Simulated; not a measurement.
# CH₄O (triplet): correlated methods under varied settings at distance O1–H3 along a hydrogen transfer = 1.041 Å

What do other methods and options give for CH₄O (triplet) at this geometry, and how long do they take?

Program: an electronic-structure code, Gaussian basis. Level of theory: the settings change from run to run. These are calculated values, not measurements.

5 further runs of the same task are left out: 5 that didn't finish.

## 1. The geometry

The geometry derives from fragments relaxed apart (PBE0/def2-TZVP) and kept rigid, so it is no stationary point. A hydrogen atom is moved between rigid fragments.

6 atoms, charge 0, spin multiplicity 3.

Atoms are counted from 1 here; the program's logs count them from 0.

Bond lengths: O1–H2 0.960 Å, O1–H3 1.041 Å, C4–H5 1.079 Å, C4–H6 1.079 Å. Angles: H2–O1–H3 105.1°, H5–C4–H6 134.8°.

## 2. CASSCF(6,5)/STO-3G

in.yaml

```yaml
crystal:
  periodic: [false, false, false]
  atoms:
    - {symbol: O, position_ang: [-1.199219, -0.029147, 0.000000]}
    - {symbol: H, position_ang: [-1.448529, 0.897428, 0.000000]}
    - {symbol: H, position_ang: [-0.158219, -0.029147, 0.000000]}
    - {symbol: C, position_ang: [1.423781, -0.029147, 0.000000]}
    - {symbol: H, position_ang: [1.838249, -0.029147, 0.996161]}
    - {symbol: H, position_ang: [1.838249, -0.029147, -0.996161]}
basis:
  gaussian: {orbitals: STO-3G}
magnetization: {spin_polarized: false, initial_magnetization: 2}
correlation: {active_space: {window: {electrons: 6, orbitals: 5}, states: [{multiplicity: 3, weights: [1, 1, 0.5]}]}}
scf: {lower_state_search: full}
```

On the command line:

```
$ dft run in.yaml --threads 1 --pin off --events-out ev --progress --plain --max-ram 2393MiB
```

Output:

```text
Functional definition: HF
  name "HF"
  cite "Fock, Z. Phys. 61, 126 (1930) doi:10.1007/BF01340294"
  parent pbe
  exchange = exact_x
  correlation = 0
220 factors; integrals over basis functions are off by at most 4.0e-8 eV
mean field evaluation 1: about -3083.1833 eV, gradient 2.0e1 eV
mean field evaluation 2: about -3083.2363 eV, gradient 2.0e1 eV
mean field evaluation 4: about -3085.0994 eV, gradient 2.0e0 eV
mean field evaluation 8: about -3085.1301 eV, gradient 4.7e-5 eV
mean field evaluation 16: about -2986.3143 eV, gradient 3.0e1 eV
mean field evaluation 32: about -3084.7461 eV, gradient 8.4e0 eV
mean field evaluation 64: about -3080.5270 eV, gradient 3.0e1 eV
mean field -3085.13006686 eV, -113.3764387808 hartree, gradient 1.4e-6 eV, S^2 2.000000; 5 other end points of the search recorded, 0 dependent functions left out
reference -3085.13006686 eV, -113.3764387808 hartree; 10, 8 occupied and 4, 6 virtual orbitals, 220 factors
state -3085.43060968 eV, -113.3874835256 hartree
state -3081.97007632 eV, -113.2603112703 hartree
state -3078.24724295 eV, -113.1234996673 hartree
Total energy: -3082.60972299 eV, -113.2838178518 hartree
```

Wall time 0.54 s (1 thread of Intel Xeon Platinum 8175M at 2.50GHz, shared host).

From the report: 100 determinants; active occupations (of the averaged states) 1.80, 1.60, 1.53, 1.00, 0.07.

## 3. BCCD(T) on ROHF/cc-pVDZ

in.yaml, as its differences from that of step 2:

```diff
@@ -10,5 +10,4 @@
 basis:
-  gaussian: {orbitals: STO-3G}
+  gaussian: {orbitals: cc-pVDZ}
 magnetization: {spin_polarized: false, initial_magnetization: 2}
-correlation: {active_space: {window: {electrons: 6, orbitals: 5}, states: [{multiplicity: 3, weights: [1, 1, 0.5]}]}}
-scf: {lower_state_search: full}
+correlation: {method: bccd_t, electrons: valence}
```

The command is unchanged.

Output, cut to the lines that bear on the results:

```text
Functional definition: HF
  name "HF"
  cite "Fock, Z. Phys. 61, 126 (1930) doi:10.1007/BF01340294"
  parent pbe
[...]
434 factors; integrals over basis functions are off by at most 1.4e-3 eV
[...]
mean field -3127.26775774 eV, -114.9249703587 hartree, gradient 2.0e-6 eV, S^2 2.000000; 1 other end points of the search recorded, 0 dependent functions left out
determinant -3127.26775774 eV, -114.9249703587 hartree, with singles and doubles -3136.56143613 eV, -115.2665067400 hartree
determinant -3123.77939447 eV, -114.7967753732 hartree, with singles and doubles -3132.86476507 eV, -115.1306565841 hartree
2 core orbitals not correlated: weight in the atoms' cores, before any rotation towards them, 1.000 or more for the frozen orbitals, at most 0.000 for the correlated occupied ones
reference -3127.26775774 eV, -114.9249703587 hartree; 8, 6 occupied and 38, 40 virtual orbitals, 434 factors
second order -8.38410457 eV of doubles, -0.10197870 eV of singles
cycle   1  -9.28955616 eV  change    4.1e-3 eV  update   6.7e-3
[...]
cycle   8  -9.28696758 eV  change   -5.2e-6 eV  update   1.5e-5
perturbative correction -0.17362816 eV, -0.0063807170 hartree
Total energy: -3136.72835347 eV, -115.2726408392 hartree
```

Run time: 3.1 s. Hardware: 1 thread of Intel Xeon Platinum 8175M at 2.50GHz, shared host.

From the report: correlation -9.4606 eV; largest double amplitude 0.05.

## 4. MP2 on ROHF/cc-pVDZ

in.yaml, as its differences from that of step 3:

```diff
@@ -10,4 +10,5 @@
 basis:
-  gaussian: {orbitals: cc-pVDZ}
+  gaussian: {orbitals: cc-pVDZ, fitting: {mean_field: def2-universal-jkfit}}
 magnetization: {spin_polarized: false, initial_magnetization: 2}
-correlation: {method: bccd_t, electrons: valence}
+correlation: {method: mp2, electrons: valence}
+output: {forces: true}
```

Same command.

Output, cut to the lines that bear on the results:

```text
Functional definition: HF
  name "HF"
  cite "Fock, Z. Phys. 61, 126 (1930) doi:10.1007/BF01340294"
  parent pbe
[...]
224 factors; integrals over basis functions are off by at most 2.5e-1 eV
[...]
mean field -3127.26646870 eV, -114.9249229874 hartree, gradient 2.1e-6 eV, S^2 2.000000; 0 other end points of the search recorded, 0 dependent functions left out
2 core orbitals not correlated: weight in the atoms' cores, before any rotation towards them, 1.000 or more for the frozen orbitals, at most 0.000 for the correlated occupied ones
reference -3127.26646870 eV, -114.9249229874 hartree; 8, 6 occupied and 38, 40 virtual orbitals, 224 factors
second order -8.38154608 eV of doubles, -0.10199555 eV of singles
[...]
Total energy: -3135.75001034 eV, -115.2366873922 hartree
Atom 0 at    -1.199219    -0.029147     0.000000 Å, force     1.432906    -0.682765     0.000000 eV/Å
Atom 1 at    -1.448529     0.897428     0.000000 Å, force     0.256140     0.435099    -0.000000 eV/Å
Atom 2 at    -0.158219    -0.029147     0.000000 Å, force    -2.440829     0.184994    -0.000000 eV/Å
Atom 3 at     1.423781    -0.029147     0.000000 Å, force     0.224960     0.089601     0.000000 eV/Å
Atom 4 at     1.838249    -0.029147     0.996161 Å, force     0.263411    -0.013464     0.337397 eV/Å
Atom 5 at     1.838249    -0.029147    -0.996161 Å, force     0.263411    -0.013464    -0.337397 eV/Å
Dipole moment:     0.432475     0.309726    -0.000000 e Å
```

It took 0.42 s on 1 thread of Intel Xeon Platinum 8175M at 2.50GHz, shared host.

## 5. BCCD(T) on ROHF/STO-3G

in.yaml, as its differences from that of step 4:

```diff
@@ -10,5 +10,6 @@
 basis:
-  gaussian: {orbitals: cc-pVDZ, fitting: {mean_field: def2-universal-jkfit}}
+  gaussian: {orbitals: STO-3G}
 magnetization: {spin_polarized: false, initial_magnetization: 2}
-correlation: {method: mp2, electrons: valence}
-output: {forces: true}
+correlation: {method: bccd_t, electrons: outside_noble_gas}
+accuracy: high
+scf: {lower_state_search: off}
```

The command is unchanged.

Output, cut to the lines that bear on the results:

```text
Functional definition: HF
  name "HF"
  cite "Fock, Z. Phys. 61, 126 (1930) doi:10.1007/BF01340294"
  parent pbe
[...]
221 factors; integrals over basis functions are off by at most 3.0e-8 eV
[...]
mean field -3085.13006686 eV, -113.3764387809 hartree, gradient 6.5e-9 eV, S^2 2.000000; 0 other end points of the search recorded, 0 dependent functions left out
2 core orbitals not correlated: weight in the atoms' cores, before any rotation towards them, 1.000 or more for the frozen orbitals, at most 0.000 for the correlated occupied ones
reference -3085.13006686 eV, -113.3764387809 hartree; 8, 6 occupied and 4, 6 virtual orbitals, 221 factors
second order -1.80298372 eV of doubles, -0.10480850 eV of singles
cycle   1  -2.50558802 eV  change   -5.9e-1 eV  update   6.3e-2
[...]
cycle  22  -2.81833234 eV  change   5.3e-10 eV  update   1.3e-9
perturbative correction -0.01183652 eV, -0.0004349842 hartree
Total energy: -3087.96023573 eV, -113.4804455683 hartree
Checks for a lower state left out: stability, starts, cluster_reference, orbital_swaps, neighbouring_geometries, increment
```

It took 0.54 s on 1 thread of Intel Xeon Platinum 8175M at 2.50GHz, shared host.

From the report: correlation -2.8302 eV; largest double amplitude 0.06.

## 6. CISD/6-31G

in.yaml, as its differences from that of step 5:

```diff
@@ -10,6 +10,5 @@
 basis:
-  gaussian: {orbitals: STO-3G}
+  gaussian: {orbitals: 6-31G}
 magnetization: {spin_polarized: false, initial_magnetization: 2}
-correlation: {method: bccd_t, electrons: outside_noble_gas}
-accuracy: high
-scf: {lower_state_search: off}
+correlation: {active_space: {ras: {orbitals: [6, 2, 16], electrons: 14, max_holes: 2, max_particles: 2}, fixed_orbitals: true}}
+output: {forces: true}
```

Same command.

Output, cut to the lines that bear on the results:

```text
Functional definition: HF
  name "HF"
  cite "Fock, Z. Phys. 61, 126 (1930) doi:10.1007/BF01340294"
  parent pbe
[...]
330 factors; integrals over basis functions are off by at most 3.0e-4 eV
[...]
mean field -3125.77892461 eV, -114.8702567504 hartree, gradient 2.6e-6 eV, S^2 2.000000; 0 other end points of the search recorded, 0 dependent functions left out
reference -3125.77892461 eV, -114.8702567504 hartree; 10, 8 occupied and 16, 18 virtual orbitals, 330 factors
state -3131.26508847 eV, -115.0718695537 hartree
[...]
Total energy: -3131.26508847 eV, -115.0718695537 hartree
Atom 0 at    -1.199219    -0.029147     0.000000 Å, force     1.617565    -0.437460     0.000000 eV/Å
Atom 1 at    -1.448529     0.897428     0.000000 Å, force    -0.506578     0.763404    -0.000000 eV/Å
Atom 2 at    -0.158219    -0.029147     0.000000 Å, force    -2.168175    -0.372413    -0.000000 eV/Å
Atom 3 at     1.423781    -0.029147     0.000000 Å, force     0.698036     0.078471     0.000000 eV/Å
Atom 4 at     1.838249    -0.029147     0.996161 Å, force     0.179576    -0.016001     0.098037 eV/Å
Atom 5 at     1.838249    -0.029147    -0.996161 Å, force     0.179576    -0.016001    -0.098037 eV/Å
Dipole moment:     0.500589     0.399619    -0.000000 e Å
```

Run time: 2.1 s. Hardware: 1 thread of Intel Xeon Platinum 8175M at 2.50GHz, shared host.

From the report: 41,592 determinants.

## 7. BCCD on UHF/cc-pVDZ

in.yaml, as its differences from that of step 6:

```diff
@@ -10,5 +10,4 @@
 basis:
-  gaussian: {orbitals: 6-31G}
-magnetization: {spin_polarized: false, initial_magnetization: 2}
-correlation: {active_space: {ras: {orbitals: [6, 2, 16], electrons: 14, max_holes: 2, max_particles: 2}, fixed_orbitals: true}}
-output: {forces: true}
+  gaussian: {orbitals: cc-pVDZ, point_charges: [{charge: -1.00, position_ang: [4.950, -0.639, -0.791]}]}
+magnetization: {spin_polarized: true, initial_magnetization: 2}
+correlation: {method: bccd, electrons: outside_noble_gas}
```

Launched as before.

Output, cut to the lines that bear on the results:

```text
Functional definition: HF
  name "HF"
  cite "Fock, Z. Phys. 61, 126 (1930) doi:10.1007/BF01340294"
  parent pbe
[...]
434 factors; integrals over basis functions are off by at most 1.4e-3 eV
[...]
mean field -3127.78702231 eV, -114.9440529796 hartree, gradient 1.4e-6 eV, S^2 2.022586; 0 other end points of the search recorded, 0 dependent functions left out
2 core orbitals not correlated: weight in the atoms' cores, before any rotation towards them, 1.000 or more for the frozen orbitals, at most 0.000 for the correlated occupied ones
reference -3127.78702231 eV, -114.9440529796 hartree; 8, 6 occupied and 38, 40 virtual orbitals, 434 factors
second order -8.28065904 eV of doubles, -0.00000000 eV of singles
cycle   1  -8.80218420 eV  change   -5.2e-1 eV  update   5.7e-2
[...]
cycle  10  -9.06835950 eV  change    1.0e-5 eV  update   1.4e-5
Total energy: -3136.85538180 eV, -115.2773090443 hartree
```

It took 1.8 s on 1 thread of Intel Xeon Platinum 8175M at 2.50GHz, shared host.

From the report: ⟨S²⟩ of the determinant 2.023 (pure triplet: 2.00); correlation -9.0684 eV; largest double amplitude 0.05.

## 8. CCSD on ROHF/def2-SVP

in.yaml, as its differences from that of step 7:

```diff
@@ -10,4 +10,5 @@
 basis:
-  gaussian: {orbitals: cc-pVDZ, point_charges: [{charge: -1.00, position_ang: [4.950, -0.639, -0.791]}]}
-magnetization: {spin_polarized: true, initial_magnetization: 2}
-correlation: {method: bccd, electrons: outside_noble_gas}
+  gaussian: {orbitals: def2-SVP}
+magnetization: {spin_polarized: false, initial_magnetization: 2}
+correlation: {method: ccsd, electrons: outside_noble_gas}
+scf: {lower_state_search: light}
```

The command is unchanged.

Output, cut to the lines that bear on the results:

```text
Functional definition: HF
  name "HF"
  cite "Fock, Z. Phys. 61, 126 (1930) doi:10.1007/BF01340294"
  parent pbe
[...]
485 factors; integrals over basis functions are off by at most 1.7e-3 eV
[...]
mean field -3124.57948649 eV, -114.8261782126 hartree, gradient 2.3e-6 eV, S^2 2.000000; 0 other end points of the search recorded, 0 dependent functions left out
2 core orbitals not correlated: weight in the atoms' cores, before any rotation towards them, 1.000 or more for the frozen orbitals, at most 0.000 for the correlated occupied ones
reference -3124.57948649 eV, -114.8261782126 hartree; 8, 6 occupied and 38, 40 virtual orbitals, 485 factors
second order -8.34905211 eV of doubles, -0.10272168 eV of singles
cycle   1  -8.94387781 eV  change   -4.9e-1 eV  update   6.0e-2
[...]
cycle  11  -9.23529244 eV  change   -8.2e-6 eV  update   6.3e-6
Total energy: -3133.81477894 eV, -115.1655689499 hartree
```

It took 1.4 s on 1 thread of Intel Xeon Platinum 8175M at 2.50GHz, shared host.

From the report: correlation -9.2353 eV; T1 0.021; largest double amplitude 0.05.

## 9. CISD/cc-pVDZ

in.yaml, as its differences from that of step 8:

```diff
@@ -10,5 +10,6 @@
 basis:
-  gaussian: {orbitals: def2-SVP}
+  gaussian: {orbitals: cc-pVDZ, point_charges: [{charge: 0.50, position_ang: [6.438, -0.805, -0.445]}]}
 magnetization: {spin_polarized: false, initial_magnetization: 2}
-correlation: {method: ccsd, electrons: outside_noble_gas}
-scf: {lower_state_search: light}
+correlation: {active_space: {ras: {orbitals: [8, 2, 38], electrons: 18, max_holes: 2, max_particles: 2}, fixed_orbitals: true}}
+accuracy: high
+scf: {lower_state_search: off}
```

Launched as before.

Output:

```text
Functional definition: HF
  name "HF"
  cite "Fock, Z. Phys. 61, 126 (1930) doi:10.1007/BF01340294"
  parent pbe
  exchange = exact_x
  correlation = 0
these checks for a lower state are left out or cut short: stability, starts, cluster_reference, orbital_swaps, neighbouring_geometries, increment
1007 factors; integrals over basis functions are off by at most 3.6e-9 eV
mean field evaluation 1: about -3124.8249 eV, gradient 3.0e1 eV
mean field evaluation 2: about -3124.8253 eV, gradient 3.0e1 eV
mean field evaluation 4: about -3127.1200 eV, gradient 3.3e0 eV
mean field evaluation 8: about -3127.1956 eV, gradient 5.4e-4 eV
mean field -3127.19560828 eV, -114.9223189151 hartree, gradient 1.2e-8 eV, S^2 2.000000; 0 other end points of the search recorded, 0 dependent functions left out
reference -3127.19560828 eV, -114.9223189151 hartree; 10, 8 occupied and 38, 40 virtual orbitals, 1007 factors
state -3135.87083224 eV, -115.2411275154 hartree
Total energy: -3135.87083224 eV, -115.2411275154 hartree
Checks for a lower state left out: stability, starts, cluster_reference, orbital_swaps, neighbouring_geometries, increment
```

Run time: 30 s. Hardware: 1 thread of Intel Xeon Platinum 8175M at 2.50GHz, shared host; peak memory 0.25 GiB.

From the report: 785,408 determinants.

## 10. All runs side by side

Where basis and cores are those of an earlier UCCSDT(Q)/cc-pVDZ run (-3136.7647 eV), and the state is the same kind, the miss against it is given.

```
                                      level         correlated  functions  energy (eV)  from UCCSDT(Q) (meV)    time
CASSCF(6,5)/STO-3G (mean of several states)                            14   -3082.6097                        0.54 s
                    BCCD(T) on ROHF/cc-pVDZ            valence         48   -3136.7284                  36.4   3.1 s
                        MP2 on ROHF/cc-pVDZ            valence         48   -3135.7500                1014.7  0.42 s
                     BCCD(T) on ROHF/STO-3G  outside noble gas         14   -3087.9602                        0.54 s
                                 CISD/6-31G            valence         26   -3131.2651                         2.1 s
BCCD on UHF/cc-pVDZ (beside a point charge)  outside noble gas         48   -3136.8554                         1.8 s
                      CCSD on ROHF/def2-SVP  outside noble gas         48   -3133.8148                         1.4 s
       CISD/cc-pVDZ (beside a point charge)                all         48   -3135.8708                          30 s
```

## 11. Summary of results

| quantity | value |
| --- | --- |
| runs | 8 |
| quickest | MP2 on ROHF/cc-pVDZ, 0.42 s |
| slowest | CISD/cc-pVDZ (beside a point charge), 30 s |

**Reading.** Total energies in different bases, with other cores or another treatment of relativity can't be set against each other. CISD/cc-pVDZ (beside a point charge) took 70 times as long as MP2 on ROHF/cc-pVDZ; the jobs differ in more than the method. Among the correlated runs with a miss given, it spans +36 to +1015 meV.
